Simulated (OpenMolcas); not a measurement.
**C3H6O (oxetane): KT2/def2-SVP**

Aim: the vertical ionisation energy of C3H6O (oxetane) at KT2/def2-SVP, from 2 runs. 

The calculation is run with OpenMolcas 26.06.

**What was measured.**

NIST CCCBDB quotes, for the gas: dipole moment 1.94 D.

The results are compared with them further down.

## 1. Starting point

C3H6O has 10 atoms, charge 0, and is taken as a singlet. As SMILES, `C1COC1`. The shape is that of a PBE0-D4/def2-TZVP optimisation.

Bond lengths: C1–C2 1.532 Å, C2–O3 1.434 Å, C1–C4 1.532 Å, O3–C4 1.434 Å, C1–H5 1.089 Å, C1–H6 1.089 Å, C2–H7 1.095 Å, C2–H8 1.095 Å, C4–H9 1.095 Å, C4–H10 1.095 Å. Some angles: C1–C2–O3 91.9°, C2–C1–C4 84.4°, C2–O3–C4 91.7°, C1–C4–O3 91.9°, C1–C2–H7 115.7°, C1–C2–H8 115.8°, O3–C2–H7 111.7°, O3–C2–H8 111.8°, C2–C1–H5 115.3°, C2–C1–H6 115.5°.

## 2. A single-point energy at KT2/def2-SVP

File job.inp:

```
&GATEWAY
BASLIB
$CurrDir
COORD
10
angstrom
C       -0.599130       0.517750      -0.075190
C       -0.419380      -0.997090       0.061270
O        1.008280      -0.871970       0.109830
C        0.930030       0.555770       0.001820
H       -1.025190       0.851830      -1.020120
H       -1.121860       1.003500       0.747450
H       -0.819130      -1.441330       0.978800
H       -0.745780      -1.595590      -0.795340
H        1.348230       1.052830       0.883310
H        1.443940       0.924300      -0.891830
BASIS
def2-SVP
GROUP
NoSym
&SEWARD
&SCF
KSDFT
KT2
PRORBITALS
1 1
```

The basis set def2-SVP is read from a file made from the Basis Set Exchange's data (not shown).

Run with:

```
$ export MOLCAS_MEM=1860
$ pymolcas job.inp > job.log
```

The program printed:

```text
--- Start Module: gateway ---
[...]
--- Stop Module: gateway /rc=_RC_ALL_IS_WELL_ ---
--- Start Module: seward ---
[...]
      Basis functions           86
--- Stop Module: seward /rc=_RC_ALL_IS_WELL_ ---
[...]
--- Start Module: scf ---
[...]
       Convergence after  11 Iterations
[...]
::    Total KS-DFT energy                            -196.0853831582
[...]
      Total spin, S                                     0.0000000000
[...]
      Total electronic charge=   32.000000
      Total            charge=   -0.000000
[...]
      Dipole Moment (debye):
      Origin of the operator (angstrom)=    0.2436   -0.2107    0.0261
                   X= -1.3736E+00               Y=  1.1879E+00               Z= -1.5166E-01           Total=  1.8224E+00
      Quadrupole Moment (debye*angstrom):
[...]
--- Stop Module: scf /rc=_RC_ALL_IS_WELL_ ---
[...]
```

Run time: 9.6 s. Hardware: 1 thread of Arm Neoverse V2, shared host; peak memory 0.47 GiB.

## 3. The doublet cation, same level

File job.inp:

```
&GATEWAY
 BasLib=$CurrDir
 Coord
 10
 angstrom
 C       -0.599130       0.517750      -0.075190
 C       -0.419380      -0.997090       0.061270
 O        1.008280      -0.871970       0.109830
 C        0.930030       0.555770       0.001820
 H       -1.025190       0.851830      -1.020120
 H       -1.121860       1.003500       0.747450
 H       -0.819130      -1.441330       0.978800
 H       -0.745780      -1.595590      -0.795340
 H        1.348230       1.052830       0.883310
 H        1.443940       0.924300      -0.891830
 Basis=def2-SVP
 Group=NoSym

&SEWARD

&SCF
 UHF
 Charge=1
 Spin=2
 KSDFT=KT2
 PrOrbitals=1 1
```

The basis set def2-SVP is read from a file made from the Basis Set Exchange's data (not shown).

Run with:

```
$ export MOLCAS_MEM=1860
$ pymolcas job.inp > job.log
```

The program printed:

```text
--- Start Module: gateway ---
[...]
--- Stop Module: gateway /rc=_RC_ALL_IS_WELL_ ---
--- Start Module: seward ---
[...]
      Basis functions           86
--- Stop Module: seward /rc=_RC_ALL_IS_WELL_ ---
[...]
--- Start Module: scf ---
[...]
       Convergence after  19 Iterations
[...]
::    Total KS-DFT energy                            -195.7481347195
[...]
      Total spin, S                                     0.5020837452
[...]
      Total electronic charge=   31.000000
      Total            charge=    1.000000
[...]
      Dipole Moment (debye):
      Origin of the operator (angstrom)=    0.2436   -0.2107    0.0261
                   X= -1.0495E+00               Y=  9.0839E-01               Z= -9.3398E-02           Total=  1.3912E+00
      Center of Charge (angstrom)
[...]
--- Stop Module: scf /rc=_RC_ALL_IS_WELL_ ---
[...]
```

It took 20 s on 1 thread of Arm Neoverse V2, shared host; peak memory 0.47 GiB.

## 4. What came out

At KT2/def2-SVP:

| quantity | value |
| --- | --- |
| singlet C3H6O: total energy | -196.08538 Eh |
| singlet C3H6O: dipole moment | 1.82 D |
| singlet C3H6O: HOMO energy | -5.48 eV |
| singlet C3H6O: LUMO energy | 1.07 eV |
| singlet C3H6O: HOMO–LUMO gap | 6.55 eV |
| doublet cation: total energy | -195.74813 Eh |
| doublet cation: HOMO energy (highest over α and β) | -14.29 eV |
| doublet cation: LUMO energy (lowest over α and β) | -12.77 eV |
| doublet cation: ⟨S²⟩ | 0.754 |
| vertical ionisation energy (to the doublet cation) | 9.177 eV |

What this shows: Removing an electron at fixed nuclei costs 9.18 eV (885 kJ/mol). The negative HOMO energy of the first species, 5.48 eV, lies 3.70 eV below that difference. Mulliken charges (singlet C3H6O) run from -0.37 on O3 to +0.18 on C2; they depend strongly on the basis. At KT2/def2-SVP: The measured dipole moment is 1.94 D (NIST CCCBDB); the computed value is 0.12 D (6 %) too low. Mulliken charges (doublet cation) run from -0.11 on C1 to +0.17 on H7; they depend strongly on the basis.
